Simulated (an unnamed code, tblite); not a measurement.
# The cluster Al2B2: spin states and exact exchange

Aim: set other spin states of the cluster Al2B2 against its singlet, on many levels of theory.

Program: unnamed code, Gaussian basis. Level of theory: as each input shows. These are calculated values, not measurements.

Levels to be run: triplet, relaxed (GFN1-xTB, GFN2-xTB, PBE0-D4/def2-TZVP, PBE-D4/def2-TZVP, r2SCAN-D4/def2-TZVP, CAM-B3LYP-D4/def2-TZVP, r2SCANh-D4/def2-TZVP, revPBE-D4/def2-TZVP, B3LYP-D4/def2-TZVP, BLYP-D4/def2-TZVP, HF/STO-3G, CCSD(T)/def2-TZVPP, MP2/def2-TZVP, RPA/def2-TZVP); quintet, relaxed (GFN1-xTB, GFN2-xTB, PBE0-D4/def2-TZVP, PBE-D4/def2-TZVP, r2SCAN-D4/def2-TZVP, CAM-B3LYP-D4/def2-TZVP, r2SCANh-D4/def2-TZVP, revPBE-D4/def2-TZVP, B3LYP-D4/def2-TZVP, BLYP-D4/def2-TZVP, HF/STO-3G, CCSD(T)/def2-TZVPP, MP2/def2-TZVP, RPA/def2-TZVP); broken-symmetry singlet, at the geometry of the singlet (PBE0-D4/def2-TZVP, PBE-D4/def2-TZVP, r2SCAN-D4/def2-TZVP); the singlet's energies come from earlier runs.

**1. The structure**

The singlet was relaxed beforehand with PBE0-D4/def2-TZVP. At that level it is the lowest of the isomers that a small search found.

4 atoms, charge 0, spin multiplicity 1.

Atoms are counted from 1 here; the program's logs count them from 0.

Bond lengths: B1–B2 1.480 Å, B1–Al3 2.171 Å, B1–Al4 2.168 Å, B2–Al3 2.171 Å, B2–Al4 2.168 Å. Angles: B2–B1–Al3 70.1°, B2–B1–Al4 70.0°, Al3–B1–Al4 103.8°, B1–B2–Al3 70.1°, B1–B2–Al4 70.0°, Al3–B2–Al4 103.8°, B1–Al3–B2 39.9°, B1–Al4–B2 39.9°.

**2. Relaxing the triplet**

Input file in.yaml:

```yaml
crystal:
  periodic: [false, false, false]
  atoms:
    - {symbol: B, position_ang: [-0.017343, -0.732863, 0.566813]}
    - {symbol: B, position_ang: [0.018092, 0.746967, 0.548190]}
    - {symbol: Al, position_ang: [-1.707438, 0.034048, -0.559990]}
    - {symbol: Al, position_ang: [1.706689, -0.048142, -0.555012]}
basis:
  gaussian: {orbitals: def2-TZVP}
magnetization: {spin_polarized: true, initial_magnetization: 2}
hamiltonian: {xc: pbe0, dispersion: d4}
scf: {lower_state_search: "off"}
output: {orbitals: {seedname: orbitals}}
relax: {f_tol: 0.02, max_steps: 100}
```

On the command line:

```sh
> dft run in.yaml --threads 2 --pin off --events-out ev --progress --plain --max-ram 4352MiB
```

What it wrote:

```text
Functional definition: PBE0
  name "PBE0"
  cite "Adamo & Barone, J. Chem. Phys. 110, 6158 (1999) doi:10.1063/1.478522"
  cite "Perdew, Burke & Ernzerhof, Phys. Rev. Lett. 77, 3865 (1996) doi:10.1103/PhysRevLett.77.3865"
  parent pbe
  parameter a = 0.25
  parameter kappa = 0.804
  parameter beta = 0.06672455060314922
  exchange = (1 - a)*pbe_x(kappa = kappa, mu = beta*pi^2/3) + a*exact_x
  correlation = pbe_c(beta = beta)
these checks for a lower state are left out or cut short: stability, starts, cluster_reference, orbital_swaps, neighbouring_geometries, increment
896 factors; their error is unknown
mean field evaluation 1: about -14519.9885 eV, gradient 4.2e1 eV
mean field evaluation 2: about -14448.1339 eV, gradient 8.4e1 eV
mean field evaluation 4: about -14533.4217 eV, gradient 4.7e0 eV
mean field evaluation 8: about -14533.6697 eV, gradient 2.4e-1 eV
mean field evaluation 16: about -14533.6994 eV, gradient 1.1e-3 eV
mean field -14533.69937964 eV, -534.1036009066 hartree, gradient 1.0e-6 eV, S^2 2.053995; 0 other end points of the search recorded, 0 dependent functions left out
the calculation of the forces begins
reference -14533.69940453 eV, -534.1036018211 hartree; 19, 17 occupied and 117, 119 virtual orbitals, 896 factors
relax step   1: F+E_penalty+E_count = -14533.81460260 eV  Δ(F+E_penalty+E_count) = +0.000e0 eV  max|allowed force component| = 1.833e0 eV/Å  Δτ_max = 0.0000 Å  (25 SCF iters, accepted)
these checks for a lower state are left out or cut short: stability, starts, cluster_reference, orbital_swaps, neighbouring_geometries, increment
896 factors; their error is unknown
mean field evaluation 32: about -14533.7737 eV, gradient 7.0e-2 eV
mean field -14533.77375012 eV, -534.1063339711 hartree, gradient 2.5e-6 eV, S^2 2.050181; 0 other end points of the search recorded, 0 dependent functions left out
the calculation of the forces begins
reference -14533.77377502 eV, -534.1063348861 hartree; 19, 17 occupied and 117, 119 virtual orbitals, 896 factors
relax step   2: F+E_penalty+E_count = -14533.88866107 eV  Δ(F+E_penalty+E_count) = -7.406e-2 eV  max|allowed force component| = 4.908e-1 eV/Å  Δτ_max = 0.0383 Å  (27 SCF iters, accepted)
these checks for a lower state are left out or cut short: stability, starts, cluster_reference, orbital_swaps, neighbouring_geometries, increment
896 factors; their error is unknown
mean field -14533.78106951 eV, -534.1066029537 hartree, gradient 1.0e-6 eV, S^2 2.048582; 0 other end points of the search recorded, 0 dependent functions left out
the calculation of the forces begins
reference -14533.78109441 eV, -534.1066038688 hartree; 19, 17 occupied and 117, 119 virtual orbitals, 896 factors
relax step   3: F+E_penalty+E_count = -14533.89563663 eV  Δ(F+E_penalty+E_count) = -6.976e-3 eV  max|allowed force component| = 3.388e-2 eV/Å  Δτ_max = 0.0174 Å  (28 SCF iters, accepted)
these checks for a lower state are left out or cut short: stability, starts, cluster_reference, orbital_swaps, neighbouring_geometries, increment
896 factors; their error is unknown
mean field -14533.78116984 eV, -534.1066066411 hartree, gradient 1.2e-6 eV, S^2 2.048724; 0 other end points of the search recorded, 0 dependent functions left out
the calculation of the forces begins
reference -14533.78119475 eV, -534.1066075564 hartree; 19, 17 occupied and 117, 119 virtual orbitals, 896 factors
relax step   4: F+E_penalty+E_count = -14533.89567926 eV  Δ(F+E_penalty+E_count) = -4.263e-5 eV  max|allowed force component| = 1.730e-2 eV/Å  Δτ_max = 0.0039 Å  (21 SCF iters, accepted)
these checks for a lower state are left out or cut short: stability, starts, cluster_reference, orbital_swaps, neighbouring_geometries, increment
896 factors; their error is unknown
mean field -14533.78227679 eV, -534.1066473205 hartree, gradient 2.1e-6 eV, S^2 2.048574; 0 other end points of the search recorded, 0 dependent functions left out
the calculation of the forces begins
reference -14533.78230169 eV, -534.1066482358 hartree; 19, 17 occupied and 117, 119 virtual orbitals, 896 factors
relax step   5: F+E_penalty+E_count = -14533.89681821 eV  Δ(F+E_penalty+E_count) = -1.139e-3 eV  max|allowed force component| = 3.492e-2 eV/Å  Δτ_max = 0.0256 Å  (28 SCF iters, accepted)
these checks for a lower state are left out or cut short: stability, starts, cluster_reference, orbital_swaps, neighbouring_geometries, increment
896 factors; their error is unknown
mean field evaluation 64: about -14533.7846 eV, gradient 2.2e-6 eV
mean field -14533.78460707 eV, -534.1067329568 hartree, gradient 1.1e-6 eV, S^2 2.047743; 0 other end points of the search recorded, 0 dependent functions left out
the calculation of the forces begins
reference -14533.78463197 eV, -534.1067338718 hartree; 19, 17 occupied and 117, 119 virtual orbitals, 896 factors
relax step   6: F+E_penalty+E_count = -14533.89931883 eV  Δ(F+E_penalty+E_count) = -2.501e-3 eV  max|allowed force component| = 6.775e-2 eV/Å  Δτ_max = 0.0260 Å  (27 SCF iters, accepted)
these checks for a lower state are left out or cut short: stability, starts, cluster_reference, orbital_swaps, neighbouring_geometries, increment
896 factors; their error is unknown
mean field -14533.78511870 eV, -534.1067517590 hartree, gradient 2.4e-6 eV, S^2 2.047330; 0 other end points of the search recorded, 0 dependent functions left out
the calculation of the forces begins
reference -14533.78514358 eV, -534.1067526732 hartree; 19, 17 occupied and 117, 119 virtual orbitals, 896 factors
relax step   7: F+E_penalty+E_count = -14533.90003312 eV  Δ(F+E_penalty+E_count) = -7.143e-4 eV  max|allowed force component| = 4.928e-2 eV/Å  Δτ_max = 0.0150 Å  (29 SCF iters, accepted)
these checks for a lower state are left out or cut short: stability, starts, cluster_reference, orbital_swaps, neighbouring_geometries, increment
896 factors; their error is unknown
mean field -14533.78645285 eV, -534.1068007879 hartree, gradient 1.2e-6 eV, S^2 2.045799; 0 other end points of the search recorded, 0 dependent functions left out
the calculation of the forces begins
reference -14533.78647769 eV, -534.1068017008 hartree; 19, 17 occupied and 117, 119 virtual orbitals, 896 factors
relax step   8: F+E_penalty+E_count = -14533.90160307 eV  Δ(F+E_penalty+E_count) = -1.570e-3 eV  max|allowed force component| = 5.214e-2 eV/Å  Δτ_max = 0.0280 Å  (28 SCF iters, accepted)
these checks for a lower state are left out or cut short: stability, starts, cluster_reference, orbital_swaps, neighbouring_geometries, increment
896 factors; their error is unknown
mean field -14533.78550032 eV, -534.1067657830 hartree, gradient 1.9e-6 eV, S^2 2.039297; 0 other end points of the search recorded, 0 dependent functions left out
the calculation of the forces begins
reference -14533.78552508 eV, -534.1067666931 hartree; 19, 17 occupied and 117, 119 virtual orbitals, 896 factors
relax step   9: F+E_penalty+E_count = -14533.90083812 eV  Δ(F+E_penalty+E_count) = +7.649e-4 eV  max|allowed force component| = 8.196e-2 eV/Å  Δτ_max = 0.0641 Å  (30 SCF iters, rejected (line search))
these checks for a lower state are left out or cut short: stability, starts, cluster_reference, orbital_swaps, neighbouring_geometries, increment
896 factors; their error is unknown
mean field evaluation 96: about -14533.7876 eV, gradient 2.1e-3 eV
mean field -14533.78755782 eV, -534.1068413948 hartree, gradient 1.4e-6 eV, S^2 2.043507; 0 other end points of the search recorded, 0 dependent functions left out
the calculation of the forces begins
reference -14533.78758265 eV, -534.1068423072 hartree; 19, 17 occupied and 117, 119 virtual orbitals, 896 factors
relax step  10: F+E_penalty+E_count = -14533.90284040 eV  Δ(F+E_penalty+E_count) = -1.237e-3 eV  max|allowed force component| = 8.765e-3 eV/Å  Δτ_max = 0.0222 Å  (27 SCF iters, accepted)
Total energy: -14533.90286523 eV, -534.1110788640 hartree
Atom 0 at     0.070582    -0.758811     0.530751 Å, force    -0.008765     0.002578    -0.007896 eV/Å
Atom 1 at    -0.071420     0.771939     0.511140 Å, force     0.008682    -0.002567    -0.007541 eV/Å
Atom 2 at    -1.696688     0.075951    -0.523416 Å, force     0.002249    -0.003939     0.007794 eV/Å
Atom 3 at     1.697527    -0.089069    -0.518475 Å, force    -0.002165     0.003928     0.007643 eV/Å
Dipole moment:     0.000322    -0.004968    -0.393850 e Å
Checks for a lower state left out: stability, starts, cluster_reference, orbital_swaps, neighbouring_geometries, increment
```

It took 31 s on 2 threads of Arm Neoverse V2, shared host.

Along the way:

| step | energy from step 1 (eV) | largest force component (eV/Å) |
| --- | --- | --- |
| 1 | 0.0000 | 1.8332 |
| 2 | -0.0741 | 0.4908 |
| 3 | -0.0810 | 0.0339 |
| 4 | -0.0811 | 0.0173 |
| 5 | -0.0822 | 0.0349 |
| 6 | -0.0847 | 0.0678 |
| 7 | -0.0854 | 0.0493 |
| 8 | -0.0870 | 0.0521 |
| 9 | -0.0862 | 0.0820 |
| 10 | -0.0882 | 0.0088 |

The force was under the threshold of 0.02 eV/Å already at step 4, but the program went on to step 10.

Close pairs (by a distance rule), those that changed most:

| bond | before (Å) | after (Å) | change (Å) |
| --- | --- | --- | --- |
| B2–Al3 | 2.171 | 2.048 | -0.123 |
| B1–Al4 | 2.168 | 2.049 | -0.119 |
| B1–B2 | 1.480 | 1.537 | +0.057 |
| B2–Al4 | 2.168 | 2.220 | +0.052 |
| B1–Al3 | 2.171 | 2.221 | +0.049 |

**3. Triplet, first pass, PBE0-D4/def2-SVP**

start.molden holds the orbitals of an earlier run on this state, given as this run's starting guess.

Input file in.yaml:

```yaml
crystal:
  periodic: [false, false, false]
  atoms:
    - {symbol: B, position_ang: [0.070582, -0.758811, 0.530751]}
    - {symbol: B, position_ang: [-0.071420, 0.771939, 0.511140]}
    - {symbol: Al, position_ang: [-1.696688, 0.075951, -0.523416]}
    - {symbol: Al, position_ang: [1.697527, -0.089069, -0.518475]}
basis:
  gaussian: {orbitals: def2-SVP, initial_orbitals: start.molden}
magnetization: {spin_polarized: true, initial_magnetization: 2}
hamiltonian: {xc: pbe0, dispersion: d4}
output: {orbitals: {seedname: orbitals}}
```

Launched as before.

What it wrote (excerpt; [...] marks lines left out):

```text
Functional definition: PBE0
  name "PBE0"
  cite "Adamo & Barone, J. Chem. Phys. 110, 6158 (1999) doi:10.1063/1.478522"
  cite "Perdew, Burke & Ernzerhof, Phys. Rev. Lett. 77, 3865 (1996) doi:10.1103/PhysRevLett.77.3865"
  parent pbe
[...]
605 factors; integrals over basis functions are off by at most 1.1e-3 eV
[...]
mean field -14527.75290587 eV, -533.8850720263 hartree, gradient 2.1e-5 eV, S^2 2.043541; 5 other end points of the search recorded, 0 dependent functions left out
reference -14527.75292882 eV, -533.8850728697 hartree; 19, 17 occupied and 45, 47 virtual orbitals, 605 factors
Total energy: -14527.86821141 eV, -533.8893094265 hartree
```

It took 3 s on 2 threads of Arm Neoverse V2, shared host.

From the report: HOMO -5.77 eV, LUMO -3.67 eV (over both spins); ⟨S²⟩ 2.044 (pure: 2.00).

**4. Triplet, GFN1-xTB**

Tight binding, by tblite at 300 K electronic temperature and without a spin-polarisation term:

```python
tblite.interface.Calculator('GFN1-xTB', numbers, positions, charge=0, uhf=2).singlepoint()
```

Energy -141.0749 eV.

**5. Triplet, GFN2-xTB**

Tight binding, by tblite at 300 K electronic temperature and without a spin-polarisation term:

```python
tblite.interface.Calculator('GFN2-xTB', numbers, positions, charge=0, uhf=2).singlepoint()
```

Energy -115.1188 eV.

**6. Triplet, PBE0-D4/def2-TZVP**

Edit in.yaml of step 3 so:

```diff
@@ -8,5 +8,6 @@
 basis:
-  gaussian: {orbitals: def2-SVP, initial_orbitals: start.molden}
+  gaussian: {orbitals: def2-TZVP, initial_orbitals: start.molden}
 magnetization: {spin_polarized: true, initial_magnetization: 2}
 hamiltonian: {xc: pbe0, dispersion: d4}
+scf: {omitted_lower_state_checks: [starts]}
 output: {orbitals: {seedname: orbitals}}
```

Same command.

What it wrote (excerpt; [...] marks lines left out):

```text
Functional definition: PBE0
  name "PBE0"
  cite "Adamo & Barone, J. Chem. Phys. 110, 6158 (1999) doi:10.1063/1.478522"
  cite "Perdew, Burke & Ernzerhof, Phys. Rev. Lett. 77, 3865 (1996) doi:10.1103/PhysRevLett.77.3865"
  parent pbe
[...]
896 factors; their error is unknown
[...]
mean field -14533.78755683 eV, -534.1068413586 hartree, gradient 2.4e-5 eV, S^2 2.043507; 0 other end points of the search recorded, 0 dependent functions left out
reference -14533.78758168 eV, -534.1068422715 hartree; 19, 17 occupied and 117, 119 virtual orbitals, 896 factors
Total energy: -14533.90286426 eV, -534.1110788284 hartree
Checks for a lower state left out: starts
```

It took 3.7 s on 2 threads of Arm Neoverse V2, shared host.

Report: HOMO -5.72 eV, LUMO -3.60 eV (over both spins); ⟨S²⟩ 2.044 (pure: 2.00).

**7. Triplet, PBE-D4/def2-TZVP**

Edit in.yaml of step 6 so:

```diff
@@ -10,3 +10,3 @@
 magnetization: {spin_polarized: true, initial_magnetization: 2}
-hamiltonian: {xc: pbe0, dispersion: d4}
+hamiltonian: {xc: pbe, dispersion: d4}
 scf: {omitted_lower_state_checks: [starts]}
```

Same command.

What it wrote (excerpt; [...] marks lines left out):

```text
Functional definition: PBE
  name "PBE"
  cite "Perdew, Burke & Ernzerhof, Phys. Rev. Lett. 77, 3865 (1996) doi:10.1103/PhysRevLett.77.3865"
  parent pbe
[...]
856 factors; their error is unknown
[...]
mean field -14532.65727887 eV, -534.0653044096 hartree, gradient 3.0e-5 eV, S^2 2.019141; 0 other end points of the search recorded, 0 dependent functions left out
reference -14532.65731198 eV, -534.0653056262 hartree; 19, 17 occupied and 117, 119 virtual orbitals, 856 factors
Total energy: -14532.79446202 eV, -534.0703457974 hartree
Checks for a lower state left out: starts
```

Wall time 3 s (2 threads of Arm Neoverse V2, shared host).

HOMO -4.66 eV, LUMO -4.27 eV (over both spins); ⟨S²⟩ 2.019 (pure: 2.00).

**8. Triplet, r2SCAN-D4/def2-TZVP**

Edit in.yaml of step 7 so:

```diff
@@ -10,3 +10,3 @@
 magnetization: {spin_polarized: true, initial_magnetization: 2}
-hamiltonian: {xc: pbe, dispersion: d4}
+hamiltonian: {xc: r2scan, dispersion: d4}
 scf: {omitted_lower_state_checks: [starts]}
```

The command is unchanged.

What it wrote (excerpt; [...] marks lines left out):

```text
Functional definition: r2SCAN
  name "r2SCAN"
  cite "Furness, Kaplan, Ning, Perdew & Sun, J. Phys. Chem. Lett. 11, 8208 (2020) doi:10.1021/acs.jpclett.0c02405"
  cite "Furness, Kaplan, Ning, Perdew & Sun, J. Phys. Chem. Lett. 11, 9248 (2020) doi:10.1021/acs.jpclett.0c03077"
  parent r2scan
[...]
856 factors; their error is unknown
[...]
mean field -14539.62193217 eV, -534.3212506974 hartree, gradient 3.2e-5 eV, S^2 2.070068; 0 other end points of the search recorded, 0 dependent functions left out
reference -14539.62194718 eV, -534.3212512490 hartree; 19, 17 occupied and 117, 119 virtual orbitals, 856 factors
Total energy: -14539.64724598 eV, -534.3221809631 hartree
Checks for a lower state left out: starts
```

It took 7.5 s on 2 threads of Arm Neoverse V2, shared host.

Report: HOMO -5.00 eV, LUMO -4.03 eV (over both spins); ⟨S²⟩ 2.070 (pure: 2.00).

**9. Triplet, CAM-B3LYP-D4/def2-TZVP**

Edit in.yaml of step 8 so:

```diff
@@ -10,3 +10,3 @@
 magnetization: {spin_polarized: true, initial_magnetization: 2}
-hamiltonian: {xc: r2scan, dispersion: d4}
+hamiltonian: {xc: {name: CAM-B3LYP}, dispersion: d4}
 scf: {omitted_lower_state_checks: [starts]}
```

Launched as before.

What it wrote (excerpt; [...] marks lines left out):

```text
Functional definition: CAM-B3LYP
  name "CAM-B3LYP"
  cite "Yanai, Tew & Handy, Chem. Phys. Lett. 393, 51 (2004) doi:10.1016/j.cplett.2004.06.011"
  cite "Iikura, Tsuneda, Yanai & Hirao, J. Chem. Phys. 115, 3540 (2001) doi:10.1063/1.1383587"
  cite "Becke, Phys. Rev. A 38, 3098 (1988) doi:10.1103/PhysRevA.38.3098"
  cite "Lee, Yang & Parr, Phys. Rev. B 37, 785 (1988) doi:10.1103/PhysRevB.37.785"
[...]
856 factors; their error is unknown
246 factors; integrals over basis functions are off by at most 2.7e-5 eV
[...]
mean field -14540.50657186 eV, -534.3537606065 hartree, gradient 2.6e-5 eV, S^2 2.046520; 0 other end points of the search recorded, 0 dependent functions left out
reference -14540.50667037 eV, -534.3537642268 hartree; 19, 17 occupied and 117, 119 virtual orbitals, 856 factors
Total energy: -14540.62822053 eV, -534.3582311125 hartree
Checks for a lower state left out: starts
```

It took 6 s on 2 threads of Arm Neoverse V2, shared host.

From the report: HOMO -6.89 eV, LUMO -2.74 eV (over both spins); ⟨S²⟩ 2.047 (pure: 2.00).

**10. Triplet, r2SCANh-D4/def2-TZVP**

Edit in.yaml of step 9 so:

```diff
@@ -10,3 +10,3 @@
 magnetization: {spin_polarized: true, initial_magnetization: 2}
-hamiltonian: {xc: {name: CAM-B3LYP}, dispersion: d4}
+hamiltonian: {xc: {name: r2SCANh}, dispersion: d4}
 scf: {omitted_lower_state_checks: [starts]}
```

Same command.

What it wrote (excerpt; [...] marks lines left out):

```text
Functional definition: r2SCANh
  name "r2SCANh"
  cite "Bursch, Neugebauer, Ehlert & Grimme, J. Chem. Phys. 156, 134105 (2022) doi:10.1063/5.0086040"
  cite "Furness, Kaplan, Ning, Perdew & Sun, J. Phys. Chem. Lett. 11, 8208 (2020) doi:10.1021/acs.jpclett.0c02405"
  cite "Furness, Kaplan, Ning, Perdew & Sun, J. Phys. Chem. Lett. 11, 9248 (2020) doi:10.1021/acs.jpclett.0c03077"
  parent r2scan
[...]
856 factors; their error is unknown
[...]
mean field -14539.41605756 eV, -534.3136849452 hartree, gradient 2.7e-5 eV, S^2 2.080628; 0 other end points of the search recorded, 0 dependent functions left out
reference -14539.41607123 eV, -534.3136854476 hartree; 19, 17 occupied and 117, 119 virtual orbitals, 856 factors
Total energy: -14539.44496487 eV, -534.3147472692 hartree
Checks for a lower state left out: starts
```

Wall time 8.5 s (2 threads of Arm Neoverse V2, shared host).

HOMO -5.39 eV, LUMO -3.78 eV (over both spins); ⟨S²⟩ 2.081 (pure: 2.00).

**11. Triplet, revPBE-D4/def2-TZVP**

Edit in.yaml of step 10 so:

```diff
@@ -10,3 +10,3 @@
 magnetization: {spin_polarized: true, initial_magnetization: 2}
-hamiltonian: {xc: {name: r2SCANh}, dispersion: d4}
+hamiltonian: {xc: {name: revPBE}, dispersion: d4}
 scf: {omitted_lower_state_checks: [starts]}
```

Same command.

What it wrote (excerpt; [...] marks lines left out):

```text
Functional definition: revPBE
  name "revPBE"
  cite "Zhang & Yang, Phys. Rev. Lett. 80, 890 (1998) doi:10.1103/PhysRevLett.80.890"
  cite "Perdew, Burke & Ernzerhof, Phys. Rev. Lett. 77, 3865 (1996) doi:10.1103/PhysRevLett.77.3865"
[...]
856 factors; their error is unknown
[...]
mean field -14539.06659849 eV, -534.3008425614 hartree, gradient 1.8e-5 eV, S^2 2.023112; 0 other end points of the search recorded, 0 dependent functions left out
reference -14539.06663960 eV, -534.3008440719 hartree; 19, 17 occupied and 117, 119 virtual orbitals, 856 factors
Total energy: -14539.38424635 eV, -534.3125159049 hartree
Checks for a lower state left out: starts
```

It took 3.2 s on 2 threads of Arm Neoverse V2, shared host.

Report: HOMO -4.64 eV, LUMO -4.20 eV (over both spins); ⟨S²⟩ 2.023 (pure: 2.00).

**12. Triplet, B3LYP-D4/def2-TZVP**

Edit in.yaml of step 11 so:

```diff
@@ -10,3 +10,3 @@
 magnetization: {spin_polarized: true, initial_magnetization: 2}
-hamiltonian: {xc: {name: revPBE}, dispersion: d4}
+hamiltonian: {xc: {name: B3LYP}, dispersion: d4}
 scf: {omitted_lower_state_checks: [starts]}
```

Same command.

What it wrote (excerpt; [...] marks lines left out):

```text
Functional definition: B3LYP
  name "B3LYP"
  cite "Stephens, Devlin, Chabalowski & Frisch, J. Phys. Chem. 98, 11623 (1994) doi:10.1021/j100096a001"
  cite "Becke, Phys. Rev. A 38, 3098 (1988) doi:10.1103/PhysRevA.38.3098"
  cite "Lee, Yang & Parr, Phys. Rev. B 37, 785 (1988) doi:10.1103/PhysRevB.37.785"
  cite "Vosko, Wilk & Nusair, Can. J. Phys. 58, 1200 (1980) doi:10.1139/p80-159"
[...]
856 factors; their error is unknown
[...]
mean field -14543.01461438 eV, -534.4459294691 hartree, gradient 2.3e-5 eV, S^2 2.027200; 0 other end points of the search recorded, 0 dependent functions left out
reference -14543.01481769 eV, -534.4459369407 hartree; 19, 17 occupied and 117, 119 virtual orbitals, 856 factors
Total energy: -14543.24600193 eV, -534.4544328048 hartree
Checks for a lower state left out: starts
```

It took 3.8 s on 2 threads of Arm Neoverse V2, shared host.

HOMO -5.45 eV, LUMO -3.83 eV (over both spins); ⟨S²⟩ 2.027 (pure: 2.00).

[end of part 1 of 3]
